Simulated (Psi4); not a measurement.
# M06-L/6-31G(d) (spherical functions) run of C4H8 (cis-2-butene)

Aim: the energy change on altering one bond length of C4H8 (cis-2-butene) at M06-L/6-31G* (spherical functions), from 2 runs. The job is set up through a Python script.

The calculation is run with Psi4 1.11.

1 further run of the same task is left out (set aside as unsound or not needed). Runs told in other sessions of the task aren't counted.

**Experimental background.**

NIST CCCBDB quotes, for the gas: dipole moment 0.26 D.

The results are compared with them further down.

## (1) The molecule

The species is C4H8 (12 atoms), meant as a singlet with charge 0. SMILES: `C/C=C\C`. The coordinates come from a PBE0-D4/def2-TZVP relaxation.

Bond lengths: C1–C2 1.491 Å, C2–C3 1.330 Å, C3–C4 1.491 Å, C1–H5 1.095 Å, C1–H6 1.095 Å, C1–H7 1.090 Å, C2–H8 1.088 Å, C3–H9 1.088 Å, C4–H10 1.095 Å, C4–H11 1.090 Å, C4–H12 1.095 Å. Some angles: C1–C2–C3 127.6°, C2–C3–C4 127.6°, C1–C2–H8 115.2°, C3–C2–H8 117.2°, C2–C1–H5 110.7°, C2–C1–H6 110.7°, C2–C1–H7 112.9°, C2–C3–H9 117.2°, C4–C3–H9 115.2°, C3–C4–H10 110.7°.

## (2) Energy and gradient at M06-L/6-31G(d) (spherical functions)

The input, c4h8.xyz:

```xyz
12
C4H8
C     -1.021990     1.259800    -0.102080
C     -0.674530     0.097590     0.764880
C      0.275700    -0.810920     0.562050
C      1.227960    -0.891580    -0.582400
H     -2.064420     1.199680    -0.431230
H     -0.924520     2.199130     0.451770
H     -0.394570     1.329310    -0.990670
H     -1.277230    -0.006670     1.664540
H      0.382190    -1.593540     1.310170
H      1.119850    -1.844880    -1.109860
H      1.088360    -0.090460    -1.308280
H      2.263210    -0.847470    -0.228900
```

The input, job.py:

```python
import psi4

psi4.set_memory(2200000000)
psi4.set_num_threads(1)
psi4.core.set_output_file('psi4.out', False)

with open('c4h8.xyz') as f:
    atoms = ''.join(f.readlines()[2:])
m = psi4.geometry('0 1\n' + atoms + 'symmetry c1\nno_reorient\nno_com')

options = {'basis': '6-31G*', 'reference': 'rks', 'puream': True, 'e_convergence': 1e-09, 'd_convergence': 1e-08, 'scf_type': 'pk', 'dft_radial_points': 99, 'dft_spherical_points': 590}
psi4.set_options(options)

e, wfn = psi4.gradient("m06-l", molecule=m, return_wfn=True)
psi4.oeprop(wfn, "LOWDIN_CHARGES", "MULLIKEN_CHARGES", "DIPOLE", title="M06-L")
print('gradient / Eh bohr^-1')
print(e.np.round(6))
print(f'energy = {wfn.energy():.10f} Eh')
```

Command:

```bash
$ python job.py
```

psi4.out, cut to the lines that bear on the results:

```text
[...]
  Running in c1 symmetry.
[...]
  Nuclear repulsion =  117.996749127981744
[...]
  Multiplicity = 1
[...]
  Nalpha       = 16
  Nbeta        = 16
[...]
    Number of basis functions: 72
[...]
   @RKS iter   1:  -156.82396455404756   -2.94390e-01   1.10883e-02 DIIS/ADIIS
[...]
   @RKS iter  11:  -157.18791752111233   -2.75122e-11   7.19201e-09 DIIS
[...]
    Orbital Energies [Eh]
    ---------------------
    Doubly Occupied:
       1A    -10.046066     2A    -10.045980     3A    -10.045909
       4A    -10.045325     5A     -0.756889     6A     -0.685895
       7A     -0.614919     8A     -0.486663     9A     -0.436250
      10A     -0.379144    11A     -0.376813    12A     -0.364150
      13A     -0.347478    14A     -0.322038    15A     -0.295496
      16A     -0.209755
[...]
  @RKS Final Energy:  -157.18791752111233
   => Energetics <=
    Nuclear Repulsion Energy =            117.9967491279817438
    One-Electron Energy =                -443.2754384880363432
    Two-Electron Energy =                 192.7861656890686390
    DFT Exchange-Correlation Energy =     -24.6953938501263437
    Empirical Dispersion Energy =           0.0000000000000000
    VV10 Nonlocal Energy =                  0.0000000000000000
    Total Energy =                       -157.1879175211123254
[...]
  -Total Gradient:
     Atom            X                  Y                   Z
    ------   -----------------  -----------------  -----------------
       1        0.000020165203     0.002964493660    -0.003421822299
       2        0.003966730580    -0.005354784668     0.000938682224
       3       -0.005085055439     0.003340279771     0.002880279201
       4        0.002147398774     0.000925720436    -0.003849537326
       5        0.002174426432    -0.000740391137     0.001210795517
       6        0.000093089852    -0.002564312722    -0.000397315944
       7       -0.001646155233    -0.000381172116     0.002569916116
       8        0.001922225586    -0.000190146559    -0.002278960231
       9       -0.000731126065     0.002324349859    -0.001723462256
      10       -0.000509787058     0.001798901546     0.001771948623
      11        0.000214098316    -0.002144257498     0.002150130257
      12       -0.002577412737     0.000001723434     0.000183517476
[...]
 Multipole Moments:
 ------------------------------------------------------------------------------------
     Multipole            Electronic (a.u.)      Nuclear  (a.u.)        Total (a.u.)
 ------------------------------------------------------------------------------------
 L = 1.  Multiply by 2.5417464519 to convert [e a0] to [Debye]
 Dipole X            :          1.8373343           -1.8222440            0.0150902
 Dipole Y            :          3.2880478           -3.2608358            0.0272120
 Dipole Z            :         -6.1214325            6.0702538           -0.0511787
 Magnitude           :                                                    0.0598954
[...]
  Mulliken Charges: (a.u.)
   Center  Symbol    Alpha    Beta     Spin     Total
       1     C     3.28850  3.28850  0.00000 -0.57701
       2     C     3.05541  3.05541  0.00000 -0.11083
       3     C     3.05541  3.05541  0.00000 -0.11082
       4     C     3.28850  3.28850  0.00000 -0.57699
       5     H     0.40764  0.40764  0.00000  0.18472
       6     H     0.40766  0.40766  0.00000  0.18467
       7     H     0.41433  0.41433  0.00000  0.17133
       8     H     0.42644  0.42644  0.00000  0.14711
       9     H     0.42645  0.42645  0.00000  0.14711
      10     H     0.40765  0.40765  0.00000  0.18470
      11     H     0.41434  0.41434  0.00000  0.17132
[...]
```

On the terminal:

```text
gradient / Eh bohr^-1
[[ 2.000e-05  2.964e-03 -3.422e-03]
 [ 3.967e-03 -5.355e-03  9.390e-04]
 [-5.085e-03  3.340e-03  2.880e-03]
 [ 2.147e-03  9.260e-04 -3.850e-03]
 [ 2.174e-03 -7.400e-04  1.211e-03]
 [ 9.300e-05 -2.564e-03 -3.970e-04]
 [-1.646e-03 -3.810e-04  2.570e-03]
 [ 1.922e-03 -1.900e-04 -2.279e-03]
 [-7.310e-04  2.324e-03 -1.723e-03]
 [-5.100e-04  1.799e-03  1.772e-03]
 [ 2.140e-04 -2.144e-03  2.150e-03]
 [-2.577e-03  2.000e-06  1.840e-04]]
energy = -157.1879175211 Eh
```

Run time: 40 s. Hardware: 1 thread of Intel Xeon 6975P-C (Granite Rapids), shared host; peak memory 1.3 GiB.

## (3) The distorted shape at the same level

The input, job.py:

```python
import psi4

psi4.set_memory(2200000000)
psi4.set_num_threads(1)
psi4.core.set_output_file('run.log', False)

m = psi4.geometry("""
0 1
C     -1.90063173     2.65094749    -0.04336355
C     -1.24402749     0.45468889     1.59495342
C      0.55164696    -1.26214619     1.21166027
C      2.35115756    -1.41457150    -0.95103680
H     -3.87053894     2.53733716    -0.66536690
H     -1.71644013     4.42602393     1.00326127
H     -0.71497977     2.78230235    -1.72255528
H     -2.38296543     0.25766605     3.29506442
H      0.75288390    -2.74108365     2.62540217
H      2.11620980    -3.48631793    -2.09733144
H      2.08735179     0.09932589    -2.32275120
H      4.30749653    -1.33121568    -0.28301861
units bohr
symmetry c1
""")

options = {'basis': '6-31G*', 'puream': True, 'e_convergence': 1e-09, 'd_convergence': 1e-08, 'scf_type': 'pk', 'dft_radial_points': 99, 'dft_spherical_points': 590}
psi4.set_options(options)

energy_value, wavefunction = psi4.gradient("m06-l", return_wfn=True)
psi4.oeprop(wavefunction, "WIBERG_LOWDIN_INDICES", "MULLIKEN_CHARGES", "QUADRUPOLE", title="M06-L")
print('gradient / Eh bohr^-1')
print(energy_value.np.round(6))
print(f'energy = {wavefunction.energy():.10f} Eh')
```

Command:

```bash
$ python job.py
```

run.log, cut to the lines that bear on the results:

```text
[...]
  Running in c1 symmetry.
[...]
  Nuclear repulsion =  117.409394571763542
[...]
  Multiplicity = 1
[...]
  Nalpha       = 16
  Nbeta        = 16
[...]
    Number of basis functions: 72
[...]
   @RKS iter   1:  -156.80922904125450   -3.30856e-01   1.10732e-02 ADIIS/DIIS
[...]
   @RKS iter  12:  -157.17640756957667   -3.18323e-12   4.21111e-09 DIIS
[...]
    Orbital Energies [Eh]
    ---------------------
    Doubly Occupied:
       1A    -10.062028     2A    -10.047821     3A    -10.047145
       4A    -10.047030     5A     -0.757258     6A     -0.682919
       7A     -0.612007     8A     -0.486246     9A     -0.436079
      10A     -0.378330    11A     -0.376517    12A     -0.358337
      13A     -0.343546    14A     -0.320319    15A     -0.296817
      16A     -0.210560
[...]
  @RKS Final Energy:  -157.17640756957667
   => Energetics <=
    Nuclear Repulsion Energy =            117.4093945717635421
    One-Electron Energy =                -442.1054316036567684
    Two-Electron Energy =                 192.1615900609803589
    DFT Exchange-Correlation Energy =     -24.6419605986637933
    Empirical Dispersion Energy =           0.0000000000000000
    VV10 Nonlocal Energy =                  0.0000000000000000
    Total Energy =                       -157.1764075695766678
[...]
  -Total Gradient:
     Atom            X                  Y                   Z
    ------   -----------------  -----------------  -----------------
       1        0.000091882209     0.003054435691    -0.003303463536
       2        0.004394625886    -0.006068108355     0.001478427977
       3       -0.006340879831     0.006460886607     0.004930226328
       4        0.009635177945     0.052886992864     0.023117019656
       5        0.002162735535    -0.000723640667     0.001163769892
       6        0.000063431915    -0.002525517418    -0.000395773618
       7       -0.001608328012    -0.000402656773     0.002579293618
       8        0.001637315797    -0.000272905263    -0.002391336944
       9       -0.000854649741     0.002106701048    -0.001714156153
      10       -0.007551253380    -0.057285960417    -0.030620194422
      11        0.000717302705    -0.000139627482     0.003722074520
      12       -0.002369015341     0.002874490112     0.001470171892
[...]
```

The script printed:

```text
gradient / Eh bohr^-1
[[ 9.2000e-05  3.0540e-03 -3.3030e-03]
 [ 4.3950e-03 -6.0680e-03  1.4780e-03]
 [-6.3410e-03  6.4610e-03  4.9300e-03]
 [ 9.6350e-03  5.2887e-02  2.3117e-02]
 [ 2.1630e-03 -7.2400e-04  1.1640e-03]
 [ 6.3000e-05 -2.5260e-03 -3.9600e-04]
 [-1.6080e-03 -4.0300e-04  2.5790e-03]
 [ 1.6370e-03 -2.7300e-04 -2.3910e-03]
 [-8.5500e-04  2.1070e-03 -1.7140e-03]
 [-7.5510e-03 -5.7286e-02 -3.0620e-02]
 [ 7.1700e-04 -1.4000e-04  3.7220e-03]
 [-2.3690e-03  2.8740e-03  1.4700e-03]]
energy = -157.1764075696 Eh
```

It took 34 s on 1 thread of Intel Xeon 6975P-C (Granite Rapids), shared host; peak memory 1.3 GiB.

## (4) Outcome

At M06-L/6-31G* (spherical functions):

| quantity | value |
| --- | --- |
| first shape: total energy | -157.18792 Eh |
| first shape: dipole moment | 0.15 D |
| first shape: HOMO energy | -5.71 eV |
| first shape: LUMO energy | 0.37 eV |
| first shape: HOMO–LUMO gap | 6.07 eV |
| first shape: largest force on an atom | 0.346 eV/Å |
| distorted shape: total energy | -157.17641 Eh |
| distorted shape: dipole moment | 0.22 D |
| distorted shape: HOMO energy | -5.73 eV |
| distorted shape: LUMO energy | 0.23 eV |
| distorted shape: HOMO–LUMO gap | 5.96 eV |
| distorted shape: largest force on an atom | 3.363 eV/Å |
| energy change with the C4–H10 bond stretched from 1.095 to 1.259 Å | 0.313 eV |

**Reading.** With the C4–H10 bond stretched from 1.095 to 1.259 Å the energy rises by 0.31 eV (30.2 kJ/mol). The first shape isn't relaxed at this level, so the change isn't measured from a minimum. The largest force (first shape) is 0.35 eV/Å: the shape isn't a stationary point for this species at this level. Mulliken charges (first shape) run from -0.58 on C1 to +0.18 on H5; they depend strongly on the basis. Experiment gives 0.26 D for the dipole moment (NIST CCCBDB), so the computed value is 0.11 D (41 %) too low. Mulliken charges (distorted shape) run from -0.58 on C1 to +0.19 on H12; they depend strongly on the basis.
